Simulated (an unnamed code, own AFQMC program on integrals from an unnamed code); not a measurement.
# SiH2O (triplet): AFQMC on the coupled-cluster ladder at distance O1–H3 along a hydrogen transfer = 1.300 Å, cc-pVTZ

How near does AFQMC come to the top of the ladder for SiH2O (triplet)?

Method: cc-pVTZ, frozen cores; program: unnamed code, Gaussian basis, and an in-house AFQMC program on its integrals; all values are calculated.

Plan: PBE (unrestricted); r2SCAN (unrestricted); PBE0 (unrestricted); CCSD(T) on UHF; B3LYP (unrestricted); wB97M-V (unrestricted); B2PLYP (unrestricted); CCSDT(Q) on UHF; CCSD(T) on UHF; CCSD(T) on UHF; Phaseless AFQMC, CISD trial on UHF.

## (1) The geometry

The geometry derives from fragments relaxed apart (PBE0/def2-TZVP) and kept rigid, so it is no stationary point. A hydrogen atom is moved between rigid fragments.

4 atoms, charge 0, spin multiplicity 3.

Atoms are counted from 1 here; the program's logs count them from 0.

Bond lengths: O1–H2 0.960 Å, H3–Si4 1.440 Å.

## (2) PBE (unrestricted)

Contents of in.yaml:

```yaml
crystal:
  periodic: [false, false, false]
  atoms:
    - {symbol: O, position_ang: [-0.947673, -0.231644, 0.000000]}
    - {symbol: H, position_ang: [-1.196982, 0.694932, 0.000000]}
    - {symbol: H, position_ang: [0.352327, -0.231644, 0.000000]}
    - {symbol: Si, position_ang: [1.792327, -0.231644, 0.000000]}
basis:
  gaussian: {orbitals: cc-pVTZ}
magnetization: {spin_polarized: true, initial_magnetization: 2}
hamiltonian: {xc: {name: PBE}}
output: {orbitals: {seedname: orbitals}}
```

The run is started by

```bash
> dft run in.yaml --threads 1 --pin off --events-out ev --progress --plain --max-ram 5632MiB --backend cpu
```

The program printed:

```text
Functional definition: PBE
  name "PBE"
  cite "Perdew, Burke & Ernzerhof, Phys. Rev. Lett. 77, 3865 (1996) doi:10.1103/PhysRevLett.77.3865"
  parent pbe
  parameter kappa = 0.804
  parameter beta = 0.06672455060314922
  exchange = pbe_x(kappa = kappa, mu = beta*pi^2/3)
  correlation = pbe_c(beta = beta)
562 factors; their error is unknown
mean field evaluation 1: about -9938.3214 eV, gradient 4.7e1 eV
mean field evaluation 2: about -9745.8994 eV, gradient 1.4e2 eV
mean field evaluation 4: about -9932.4315 eV, gradient 4.9e1 eV
mean field evaluation 8: about -9947.1354 eV, gradient 2.9e-1 eV
mean field evaluation 16: about -9947.1091 eV, gradient 3.0e-3 eV
mean field evaluation 32: about -9942.5008 eV, gradient 1.7e1 eV
mean field evaluation 64: about -9944.0991 eV, gradient 1.7e-3 eV
mean field evaluation 96: about -9943.6915 eV, gradient 8.6e0 eV
mean field -9947.10910818 eV, -365.5495173330 hartree, gradient 1.3e-6 eV, S^2 2.005321; 10 other end points of the search recorded, 0 dependent functions left out
reference -9947.10913685 eV, -365.5495183866 hartree; 13, 11 occupied and 79, 81 virtual orbitals, 562 factors
Total energy: -9947.10913685 eV, -365.5495183866 hartree
```

It took 7.5 s on 1 thread of AMD EPYC 7R13 (Zen 3), shared host; peak memory 1.9 GiB.

From the report: ⟨S²⟩ of the determinant 2.005 (pure triplet: 2.00).

## (3) r2SCAN (unrestricted)

Edit in.yaml of step 2 so:

```diff
@@ -10,3 +10,2 @@
 magnetization: {spin_polarized: true, initial_magnetization: 2}
-hamiltonian: {xc: {name: PBE}}
-output: {orbitals: {seedname: orbitals}}
+hamiltonian: {xc: {name: r2SCAN}}
```

Same command.

The program printed (excerpt; [...] marks lines left out):

```text
Functional definition: r2SCAN
  name "r2SCAN"
  cite "Furness, Kaplan, Ning, Perdew & Sun, J. Phys. Chem. Lett. 11, 8208 (2020) doi:10.1021/acs.jpclett.0c02405"
  cite "Furness, Kaplan, Ning, Perdew & Sun, J. Phys. Chem. Lett. 11, 9248 (2020) doi:10.1021/acs.jpclett.0c03077"
  parent r2scan
[...]
562 factors; their error is unknown
[...]
mean field -9951.42890553 eV, -365.7082669574 hartree, gradient 9.8e-6 eV, S^2 2.012056; 6 other end points of the search recorded, 0 dependent functions left out
reference -9951.42891562 eV, -365.7082673281 hartree; 13, 11 occupied and 79, 81 virtual orbitals, 562 factors
Total energy: -9951.42891562 eV, -365.7082673281 hartree
```

It took 12 s on 1 thread of AMD EPYC 7R13 (Zen 3), shared host; peak memory 1.9 GiB.

From the report: ⟨S²⟩ of the determinant 2.012 (pure triplet: 2.00).

## (4) PBE0 (unrestricted)

Edit in.yaml of step 3 so:

```diff
@@ -10,2 +10,3 @@
 magnetization: {spin_polarized: true, initial_magnetization: 2}
-hamiltonian: {xc: {name: r2SCAN}}
+hamiltonian: {xc: {name: PBE0}}
+output: {orbitals: {seedname: orbitals}}
```

The command is unchanged.

The program printed:

```text
Functional definition: PBE0
  name "PBE0"
  cite "Adamo & Barone, J. Chem. Phys. 110, 6158 (1999) doi:10.1063/1.478522"
  cite "Perdew, Burke & Ernzerhof, Phys. Rev. Lett. 77, 3865 (1996) doi:10.1103/PhysRevLett.77.3865"
  parent pbe
  parameter a = 0.25
  parameter kappa = 0.804
  parameter beta = 0.06672455060314922
  exchange = (1 - a)*pbe_x(kappa = kappa, mu = beta*pi^2/3) + a*exact_x
  correlation = pbe_c(beta = beta)
571 factors; their error is unknown
mean field evaluation 1: about -9940.9775 eV, gradient 4.0e1 eV
mean field evaluation 2: about -9812.3248 eV, gradient 1.3e2 eV
mean field evaluation 4: about -9947.3525 eV, gradient 5.7e0 eV
mean field evaluation 8: about -9947.5453 eV, gradient 1.6e-1 eV
mean field evaluation 16: about -9947.5779 eV, gradient 4.4e-4 eV
mean field evaluation 32: about -9947.4176 eV, gradient 9.5e-1 eV
mean field -9947.57790016 eV, -365.5667451203 hartree, gradient 4.5e-6 eV, S^2 2.010417; 2 other end points of the search recorded, 0 dependent functions left out
reference -9947.57792199 eV, -365.5667459228 hartree; 13, 11 occupied and 79, 81 virtual orbitals, 571 factors
Total energy: -9947.57792199 eV, -365.5667459228 hartree
```

Run time: 3.3 s. Hardware: 1 thread of AMD EPYC 7R13 (Zen 3), shared host; peak memory 1.9 GiB.

From the report: ⟨S²⟩ of the determinant 2.010 (pure triplet: 2.00).

## (5) CCSD(T) on UHF

Edit in.yaml of step 4 so:

```diff
@@ -10,3 +10,2 @@
 magnetization: {spin_polarized: true, initial_magnetization: 2}
-hamiltonian: {xc: {name: PBE0}}
-output: {orbitals: {seedname: orbitals}}
+correlation: {method: ccsd_t, electrons: outside_noble_gas, hamiltonian_folder: ham}
```

The run is started by

```bash
> dft run in.yaml --threads 1 --pin off --events-out ev --progress --plain --max-ram 16896MiB --backend cuda --devices 0, --max-vram 18GiB
```

The program printed (excerpt; [...] marks lines left out):

```text
Functional definition: HF
  name "HF"
  cite "Fock, Z. Phys. 61, 126 (1930) doi:10.1007/BF01340294"
  parent pbe
[...]
550 factors; integrals over basis functions are off by at most 1.3e-3 eV
[...]
mean field -9927.35544042 eV, -364.8235834321 hartree, gradient 2.1e-8 eV, S^2 2.050982; 32 other end points of the search recorded, 0 dependent functions left out
determinant -9927.35544042 eV, -364.8235834321 hartree, with singles and doubles -9937.08666323 eV, -365.1811992745 hartree
determinant -9927.35540044 eV, -364.8235819631 hartree, with singles and doubles -9937.08915017 eV, -365.1812906676 hartree
determinant -9927.31184626 eV, -364.8219813762 hartree, with singles and doubles -9937.00175722 eV, -365.1780790360 hartree
determinant -9926.87216529 eV, -364.8058233989 hartree, with singles and doubles -9936.24951867 eV, -365.1504347794 hartree
[...]
determinant -9927.35544042 eV, -364.8235834321 hartree, with singles and doubles -9937.00994984 eV, -365.1783801094 hartree
determinant -9927.35540044 eV, -364.8235819631 hartree, with singles and doubles -9937.01039194 eV, -365.1783963563 hartree
determinant -9927.31184626 eV, -364.8219813762 hartree, with singles and doubles -9936.93363735 eV, -365.1755756770 hartree
determinant -9926.29280955 eV, -364.7845324680 hartree, with singles and doubles -9936.91241173 eV, -365.1747956501 hartree
6 core orbitals not correlated: weight in the atoms' cores, before any rotation towards them, 1.000 or more for the frozen orbitals, at most 0.000 for the correlated occupied ones
reference -9927.35540044 eV, -364.8235819631 hartree; 7, 5 occupied and 79, 81 virtual orbitals, 550 factors
second order -8.77137633 eV of doubles, -0.00000000 eV of singles
cycle   1  -9.65499430 eV  change   -2.8e-6 eV  update   3.2e-6
perturbative correction -0.36435649 eV, -0.0133898540 hartree
Total energy: -9937.37475124 eV, -365.1917863134 hartree
```

Wall time 28 s (1 × NVIDIA H100 80GB HBM3 with 1 thread of AMD EPYC 7R13 (Zen 3), shared host); peak host memory 1.9 GiB.

From the report: ⟨S²⟩ of the determinant 2.044 (pure triplet: 2.00); correlation -10.0194 eV; T1 0.037; largest double amplitude 0.06.

This run also writes the integrals to the folder ham.

## (6) B3LYP (unrestricted)

Edit in.yaml of step 5 so:

```diff
@@ -10,2 +10,2 @@
 magnetization: {spin_polarized: true, initial_magnetization: 2}
-correlation: {method: ccsd_t, electrons: outside_noble_gas, hamiltonian_folder: ham}
+hamiltonian: {xc: {name: B3LYP}}
```

The run is started by

```bash
> dft run in.yaml --threads 1 --pin off --events-out ev --progress --plain --max-ram 5632MiB --backend cpu
```

The program printed (excerpt; [...] marks lines left out):

```text
Functional definition: B3LYP
  name "B3LYP"
  cite "Stephens, Devlin, Chabalowski & Frisch, J. Phys. Chem. 98, 11623 (1994) doi:10.1021/j100096a001"
  cite "Becke, Phys. Rev. A 38, 3098 (1988) doi:10.1103/PhysRevA.38.3098"
  cite "Lee, Yang & Parr, Phys. Rev. B 37, 785 (1988) doi:10.1103/PhysRevB.37.785"
  cite "Vosko, Wilk & Nusair, Can. J. Phys. 58, 1200 (1980) doi:10.1139/p80-159"
[...]
571 factors; their error is unknown
[...]
mean field -9953.85013451 eV, -365.7972454811 hartree, gradient 6.0e-6 eV, S^2 2.007669; 5 other end points of the search recorded, 0 dependent functions left out
reference -9953.85031413 eV, -365.7972520824 hartree; 13, 11 occupied and 79, 81 virtual orbitals, 571 factors
Total energy: -9953.85031413 eV, -365.7972520824 hartree
```

It took 5.5 s on 1 thread of AMD EPYC 7R13 (Zen 3), shared host; peak memory 1.9 GiB.

From the report: ⟨S²⟩ of the determinant 2.008 (pure triplet: 2.00).

## (7) wB97M-V (unrestricted)

Edit in.yaml of step 6 so:

```diff
@@ -10,2 +10,3 @@
 magnetization: {spin_polarized: true, initial_magnetization: 2}
-hamiltonian: {xc: {name: B3LYP}}
+hamiltonian: {xc: {name: wB97M-V}}
+output: {orbitals: {seedname: orbitals}}
```

Same command.

The program printed (excerpt; [...] marks lines left out):

```text
Functional definition: wB97M-V
  name "wB97M-V"
  cite "Mardirossian & Head-Gordon, J. Chem. Phys. 144, 214110 (2016) doi:10.1063/1.4952647"
  cite "Becke, J. Chem. Phys. 107, 8554 (1997) doi:10.1063/1.475007"
  cite "Vydrov & Van Voorhis, J. Chem. Phys. 133, 244103 (2010) doi:10.1063/1.3521275"
  # Of w^i u^j: cxij and so on, Table III.
[...]
  gx(w, u) = 1 - cx + cx01*u + cx10*w
  gss(w, u) = css00 + css04*u^4 + css10*w + css20*w^2 + css43*w^4*u^3
  gos(w, u) = cos00 + cos10*w + (cos20 + cos21*u)*w^2 + (cos60 + cos61*u)*w^6
[...]
      + integral(e_c_pw_mod_opposite_spin*gos(b97_w_opposite, b97_u_opposite)) + vv10(b, c)
571 factors; their error is unknown
121 factors; integrals over basis functions are off by at most 1.2e-4 eV
[...]
mean field -9951.66145334 eV, -365.7168129318 hartree, gradient 9.0e-6 eV, S^2 2.007799; 2 other end points of the search recorded, 0 dependent functions left out
reference -9951.66148424 eV, -365.7168140674 hartree; 13, 11 occupied and 79, 81 virtual orbitals, 571 factors
Total energy: -9951.66148424 eV, -365.7168140674 hartree
```

Wall time 12 s (1 thread of AMD EPYC 7R13 (Zen 3), shared host); peak memory 1.9 GiB.

From the report: ⟨S²⟩ of the determinant 2.008 (pure triplet: 2.00).

## (8) B2PLYP (unrestricted)

Edit in.yaml of step 7 so:

```diff
@@ -10,3 +10,3 @@
 magnetization: {spin_polarized: true, initial_magnetization: 2}
-hamiltonian: {xc: {name: wB97M-V}}
-output: {orbitals: {seedname: orbitals}}
+hamiltonian: {xc: {name: B2PLYP}}
+correlation: {electrons: outside_noble_gas}
```

Launched as before.

The program printed (excerpt; [...] marks lines left out):

```text
Functional definition: B2PLYP
  name "B2PLYP"
  cite "Grimme, J. Chem. Phys. 124, 034108 (2006) doi:10.1063/1.2148954"
  cite "Becke, Phys. Rev. A 38, 3098 (1988) doi:10.1103/PhysRevA.38.3098"
  cite "Lee, Yang & Parr, Phys. Rev. B 37, 785 (1988) doi:10.1103/PhysRevB.37.785"
[...]
550 factors; integrals over basis functions are off by at most 1.3e-3 eV
[...]
mean field -9945.47784437 eV, -365.4895694937 hartree, gradient 5.9e-6 eV, S^2 2.019438; 5 other end points of the search recorded, 0 dependent functions left out
6 core orbitals not correlated: weight in the atoms' cores, before any rotation towards them, 1.000 or more for the frozen orbitals, at most 0.000 for the correlated occupied ones
reference -9945.47795910 eV, -365.4895737098 hartree; 7, 5 occupied and 79, 81 virtual orbitals, 550 factors
second order -11.07964715 eV of doubles, -0.00000000 eV of singles
Total energy: -9948.46946383 eV, -365.5995094809 hartree
```

It took 6 s on 1 thread of AMD EPYC 7R13 (Zen 3), shared host; peak memory 1.9 GiB.

From the report: ⟨S²⟩ of the determinant 2.019 (pure triplet: 2.00).

[end of part 1 of 2]
